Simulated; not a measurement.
**Relaxing caesium (bcc)**

These are results of DFT, PBE, plane waves (420 eV) with PAW, scalar-relativistic, not measurements.

k-point mesh 8×8×8, Fermi-Dirac smearing 0.1 eV, no spin polarisation. Cell and atoms relax.

Starting structure:

```cif
data_structure
_symmetry_space_group_name_H-M 'P 1'
_symmetry_Int_Tables_number 1
_cell_length_a 5.2351
_cell_length_b 5.2351
_cell_length_c 5.2351
_cell_angle_alpha 109.471
_cell_angle_beta 109.471
_cell_angle_gamma 109.471
_cell_volume 110.45
loop_
_atom_site_label
_atom_site_type_symbol
_atom_site_fract_x
_atom_site_fract_y
_atom_site_fract_z
_atom_site_occupancy
Cs1 Cs 0.00000 0.00000 0.00000 1
```

The pressure at the start is 0.1 GPa. By how much does the volume change?

From 110.45 to 116.55 Å³ per atom, 5.5 %. 

How much energy does the relaxation gain?

2.4 meV per atom.

Path of the relaxation (the plane waves are chosen anew near the end, which can shift the energy a little):

```tsv
step	E − E(final) (meV/atom)	V (Å³/atom)	P (GPa)	max force (eV/Å)
0	2.35	110.448	0.12	0.000
1	2.01	110.911	0.11	0.000
2	0.01	116.549	0.01	0.000
3	0.00	116.549	0.01	0.000
```

Time and hardware: the PBE relaxation behind this took 10 s (wall time) on one thread (processor not recorded). The program was a development build.
